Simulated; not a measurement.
# SiH₃+ (singlet): one geometry, many settings at scale of all distances = 1.295

Aim: run SiH₃+ (singlet) at one geometry under a spread of methods and options, and see what each costs and gives.

Method: the settings change from run to run; program: unnamed code, Gaussian basis.

8 further runs of the same task are left out: 2 for a known fault of the program, 6 that didn't finish.

### 1 The geometry

The geometry derives from a PBE0/def2-TZVP stationary point (not a proven minimum). All distances are scaled together.

4 atoms, charge 1, spin multiplicity 1.

Atoms are counted from 1 here; the program's logs count them from 0.

No contacts short enough for the rule that draws bonds.

Coordinates:

```xyz
4

Si    0.0000    0.0000    0.0000
H     1.9062    0.0184   -0.0001
H    -0.9690    1.6416   -0.0038
H    -0.9371   -1.6600    0.0039
```

### 2 MRCISD+Q(2,6)/def2-SVP

The input, in.yaml:

```yaml
crystal:
  periodic: [false, false, false]
  atoms:
    - {symbol: Si, position_ang: [0.000000, 0.000000, 0.000000]}
    - {symbol: H, position_ang: [1.906166, 0.018424, -0.000124]}
    - {symbol: H, position_ang: [-0.969039, 1.641572, -0.003762]}
    - {symbol: H, position_ang: [-0.937127, -1.659996, 0.003886]}
basis:
  gaussian: {orbitals: def2-SVP}
total_charge: 1
correlation: {method: fic_mrcisd_q, electrons: valence, active_space: {window: {electrons: 2, orbitals: 6}}}
```

On the command line:

```
> dft run in.yaml --threads 1 --pin off --events-out ev --progress --plain --max-ram 2393MiB
```

Standard output, cut to the lines that bear on the results:

```text
Functional definition: HF
  name "HF"
  cite "Fock, Z. Phys. 61, 126 (1930) doi:10.1007/BF01340294"
  parent pbe
[...]
325 factors; integrals over basis functions are off by at most 1.9e-3 eV
[...]
mean field -7894.62862600 eV, -290.1222508339 hartree, gradient 1.7e-6 eV, S^2 0.000000; 0 other end points of the search recorded, 0 dependent functions left out
reference -7894.62862600 eV, -290.1222508339 hartree; 8, 8 occupied and 25, 25 virtual orbitals, 325 factors
state -7895.55421862 eV, -290.1562657354 hartree
contracted CI cycle   1: correlation 0.00000000 eV, 0.0000000000 hartree, residual 1.01e1 eV
contracted CI cycle   2: correlation -2.18855331 eV, -0.0804278508 hartree, residual 2.96e0 eV
contracted CI cycle   3: correlation -2.41668851 eV, -0.0888116647 hartree, residual 1.29e0 eV
contracted CI cycle   4: correlation -2.45282059 eV, -0.0901394942 hartree, residual 5.66e-1 eV
contracted CI cycle   5: correlation -2.45848340 eV, -0.0903475984 hartree, residual 2.28e-1 eV
contracted CI cycle   6: correlation -2.45942880 eV, -0.0903823413 hartree, residual 9.65e-2 eV
contracted CI cycle   7: correlation -2.45962803 eV, -0.0903896628 hartree, residual 4.15e-2 eV
contracted CI cycle   8: correlation -2.45966471 eV, -0.0903910110 hartree, residual 2.01e-2 eV
contracted CI cycle   9: correlation -2.45967305 eV, -0.0903913173 hartree, residual 1.01e-2 eV
contracted CI cycle  10: correlation -2.45967557 eV, -0.0903914099 hartree, residual 5.61e-3 eV
contracted CI cycle  11: correlation -2.45967624 eV, -0.0903914345 hartree, residual 2.33e-3 eV
contracted CI cycle  12: correlation -2.45967635 eV, -0.0903914385 hartree, residual 9.37e-4 eV
state -7895.55421862 eV, -290.1562657354 hartree; corrected -7898.22146209 eV, -290.2542851250 hartree
Total energy: -7898.22146209 eV, -290.2542851250 hartree
```

Wall time 2.1 s (1 thread of Arm Neoverse V2, shared host).

From the report: 20 determinants; active occupations 1.93, 0.06, 0.00, 0.00, 0.00, 0.00.

### 3 MRCISD+Q(relaxed)(2,5)/6-31G

Changes to in.yaml since step 2:

```diff
@@ -8,4 +8,4 @@
 basis:
-  gaussian: {orbitals: def2-SVP}
+  gaussian: {orbitals: 6-31G}
 total_charge: 1
-correlation: {method: fic_mrcisd_q, electrons: valence, active_space: {window: {electrons: 2, orbitals: 6}}}
+correlation: {method: fic_mrcisd_q_relaxed, electrons: valence, active_space: {window: {electrons: 2, orbitals: 5}}}
```

Same command.

Standard output, cut to the lines that bear on the results:

```text
Functional definition: HF
  name "HF"
  cite "Fock, Z. Phys. 61, 126 (1930) doi:10.1007/BF01340294"
  parent pbe
[...]
236 factors; integrals over basis functions are off by at most 2.1e-4 eV
[...]
mean field -7895.85099758 eV, -290.1671721610 hartree, gradient 4.2e-6 eV, S^2 0.000000; 0 other end points of the search recorded, 0 dependent functions left out
reference -7895.85099758 eV, -290.1671721610 hartree; 8, 8 occupied and 11, 11 virtual orbitals, 236 factors
state -7896.62556752 eV, -290.1956370814 hartree
contracted CI cycle   1: correlation 0.00000000 eV, 0.0000000000 hartree, residual 7.27e0 eV
contracted CI cycle   2: correlation -1.63095094 eV, -0.0599363416 hartree, residual 2.39e0 eV
contracted CI cycle   3: correlation -1.82140786 eV, -0.0669355041 hartree, residual 8.23e-1 eV
contracted CI cycle   4: correlation -1.83963440 eV, -0.0676053173 hartree, residual 3.92e-1 eV
contracted CI cycle   5: correlation -1.84364946 eV, -0.0677528681 hartree, residual 2.07e-1 eV
contracted CI cycle   6: correlation -1.84473024 eV, -0.0677925858 hartree, residual 9.46e-2 eV
contracted CI cycle   7: correlation -1.84503522 eV, -0.0678037936 hartree, residual 4.90e-2 eV
contracted CI cycle   8: correlation -1.84511613 eV, -0.0678067673 hartree, residual 3.02e-2 eV
contracted CI cycle   9: correlation -1.84513897 eV, -0.0678076064 hartree, residual 1.29e-2 eV
contracted CI cycle  10: correlation -1.84514303 eV, -0.0678077556 hartree, residual 4.91e-3 eV
contracted CI cycle  11: correlation -1.84514363 eV, -0.0678077776 hartree, residual 1.93e-3 eV
contracted CI cycle  12: correlation -1.84514372 eV, -0.0678077811 hartree, residual 7.38e-4 eV
state -7896.62556752 eV, -290.1956370814 hartree; corrected -7898.62511812 eV, -290.2691192105 hartree
Total energy: -7898.62511812 eV, -290.2691192105 hartree
```

It took 0.6 s on 1 thread of Arm Neoverse V2, shared host.

From the report: 17 determinants; active occupations 1.92, 0.07, 0.00, 0.00, 0.00.

### 4 CCSDT on RHF/cc-pVDZ

Changes to in.yaml since step 3:

```diff
@@ -8,4 +8,6 @@
 basis:
-  gaussian: {orbitals: 6-31G}
+  gaussian: {orbitals: cc-pVDZ}
 total_charge: 1
-correlation: {method: fic_mrcisd_q_relaxed, electrons: valence, active_space: {window: {electrons: 2, orbitals: 5}}}
+magnetization: {spin_polarized: false}
+correlation: {method: ccsdt, electrons: valence}
+scf: {lower_state_search: off}
```

Same command.

Standard output, cut to the lines that bear on the results:

```text
Functional definition: HF
  name "HF"
  cite "Fock, Z. Phys. 61, 126 (1930) doi:10.1007/BF01340294"
  parent pbe
[...]
594 factors; integrals over basis functions are off by at most 1.6e-7 eV
[...]
mean field -7897.24665155 eV, -290.2184614985 hartree, gradient 2.8e-6 eV, S^2 0.000000; 0 other end points of the search recorded, 0 dependent functions left out
5 core orbitals not correlated: weight in the atoms' cores, before any rotation towards them, 1.000 or more for the frozen orbitals, at most 0.000 for the correlated occupied ones
reference -7897.24665155 eV, -290.2184614985 hartree; 3, 3 occupied and 25, 25 virtual orbitals, 594 factors
second order -2.56221070 eV of doubles, -0.00000000 eV of singles
cycle   1  -3.12878772 eV  change   -5.7e-1 eV  update   7.9e-2
[...]
cycle  13  -3.60077302 eV  change   -4.3e-7 eV  update   2.4e-7
Total energy: -7900.84742458 eV, -290.3507874664 hartree
Checks for a lower state left out: stability, starts, cluster_reference, orbital_swaps, neighbouring_geometries, increment
```

Run time: 0.51 s. Hardware: 1 thread of Arm Neoverse V2, shared host.

From the report: correlation -3.6008 eV; T1 0.018; largest double amplitude 0.12.

### 5 HF/6-31G

Changes to in.yaml since step 4:

```diff
@@ -8,6 +8,7 @@
 basis:
-  gaussian: {orbitals: cc-pVDZ}
+  gaussian: {orbitals: 6-31G}
 total_charge: 1
 magnetization: {spin_polarized: false}
-correlation: {method: ccsdt, electrons: valence}
-scf: {lower_state_search: off}
+hamiltonian: {xc: hf}
+scf: {lower_state_search: light}
+output: {forces: true, orbitals: {seedname: orbitals}}
```

Launched as before.

Standard output, cut to the lines that bear on the results:

```text
Functional definition: HF
  name "HF"
  cite "Fock, Z. Phys. 61, 126 (1930) doi:10.1007/BF01340294"
  parent pbe
[...]
236 factors; integrals over basis functions are off by at most 2.1e-4 eV
[...]
mean field -7895.85099758 eV, -290.1671721610 hartree, gradient 1.4e-5 eV, S^2 0.000000; 0 other end points of the search recorded, 0 dependent functions left out
[...]
reference -7895.85099758 eV, -290.1671721610 hartree; 8, 8 occupied and 11, 11 virtual orbitals, 236 factors
Total energy: -7895.85099758 eV, -290.1671721610 hartree
Atom 0 at     0.000000     0.000000     0.000000 Å, force     0.000000     0.000000    -0.000000 eV/Å
Atom 1 at     1.906166     0.018424    -0.000124 Å, force    -3.617054    -0.034961     0.000235 eV/Å
Atom 2 at    -0.969039     1.641572    -0.003762 Å, force     1.838804    -3.114972     0.007139 eV/Å
Atom 3 at    -0.937127    -1.659996     0.003886 Å, force     1.778250     3.149933    -0.007374 eV/Å
Dipole moment:    -0.000000    -0.000000     0.000000 e Å
```

Run time: 0.12 s. Hardware: 1 thread of Arm Neoverse V2, shared host.

### 6 CCSDT(Q)/6-31++G**

Changes to in.yaml since step 5:

```diff
@@ -8,7 +8,7 @@
 basis:
-  gaussian: {orbitals: 6-31G}
+  gaussian: {orbitals: "6-31++G**"}
 total_charge: 1
 magnetization: {spin_polarized: false}
-hamiltonian: {xc: hf}
-scf: {lower_state_search: light}
-output: {forces: true, orbitals: {seedname: orbitals}}
+hamiltonian: {xc: {name: PBE0}, pseudopotentials: {relativity: scalar}}
+correlation: {method: ccsdt_q, electrons: outside_noble_gas, diis_vectors: 4}
+output: {forces: true}
```

Same command.

Standard output, cut to the lines that bear on the results:

```text
Functional definition: PBE0
  name "PBE0"
  cite "Adamo & Barone, J. Chem. Phys. 110, 6158 (1999) doi:10.1063/1.478522"
  cite "Perdew, Burke & Ernzerhof, Phys. Rev. Lett. 77, 3865 (1996) doi:10.1103/PhysRevLett.77.3865"
  parent pbe
[...]
651 factors; integrals over basis functions are off by at most 2.6e-7 eV
[...]
mean field -7924.37481167 eV, -291.2154029946 hartree, gradient 8.1e-6 eV, S^2 0.000000; 0 other end points of the search recorded, 0 dependent functions left out
5 core orbitals not correlated: weight in the atoms' cores, before any rotation towards them, 1.000 or more for the frozen orbitals, at most 0.000 for the correlated occupied ones
reference -7911.23547159 eV, -290.7325411529 hartree; 3, 3 occupied and 33, 33 virtual orbitals, 651 factors
second order -2.59068763 eV of doubles, -0.13383240 eV of singles
cycle   1  -3.15643443 eV  change   -4.4e-1 eV  update   7.4e-2
[...]
cycle  15  -3.57778465 eV  change   -3.6e-7 eV  update   1.5e-7
perturbative correction -0.00569417 eV, -0.0002092567 hartree
[...]
Total energy: -7914.81895041 eV, -290.8642315704 hartree
Relativity: scalar
Atom 0 at     0.000000     0.000000     0.000000 Å, force     0.000000    -0.000000     0.000000 eV/Å
Atom 1 at     1.906166     0.018424    -0.000124 Å, force    -3.225763    -0.031179     0.000210 eV/Å
Atom 2 at    -0.969039     1.641572    -0.003762 Å, force     1.639883    -2.777996     0.006366 eV/Å
Atom 3 at    -0.937127    -1.659996     0.003886 Å, force     1.585879     2.809174    -0.006576 eV/Å
Dipole moment:    -0.000000    -0.000000     0.000000 e Å
```

Run time: 13 s. Hardware: 1 thread of Arm Neoverse V2, shared host; peak memory 0.38 GiB.

From the report: correlation -3.5835 eV; T1 0.013; largest double amplitude 0.11. The orbitals are Kohn-Sham ones, so correlation energy and T1 don't compare with those on Hartree-Fock orbitals.

### 7 All runs side by side

Where basis and cores are those of an earlier FCI/cc-pVDZ run (-7900.8549 eV), and the state is the same kind, the miss against it is given.

```
                                                level         correlated  functions  energy (eV)  from FCI (meV)    time
                               MRCISD+Q(2,6)/def2-SVP            valence         33   -7898.2215                   2.1 s
                         MRCISD+Q(relaxed)(2,5)/6-31G            valence         19   -7898.6251                   0.6 s
                                 CCSDT on RHF/cc-pVDZ            valence         33   -7900.8474             7.4  0.51 s
                                             HF/6-31G                            19   -7895.8510                  0.12 s
CCSDT(Q)/6-31++G** (on PBE0 orbitals, relativity set)  outside noble gas         41   -7914.8190                    13 s
```

### 8 What came out

| quantity | value |
| --- | --- |
| runs | 5 |
| quickest | HF/6-31G, 0.12 s |
| slowest | CCSDT(Q)/6-31++G** (on PBE0 orbitals, relativity set), 13 s |

Total energies in different bases, with other cores or another treatment of relativity can't be set against each other. CCSDT(Q)/6-31++G** (on PBE0 orbitals, relativity set) took 109 times as long as HF/6-31G; the jobs differ in more than the method.
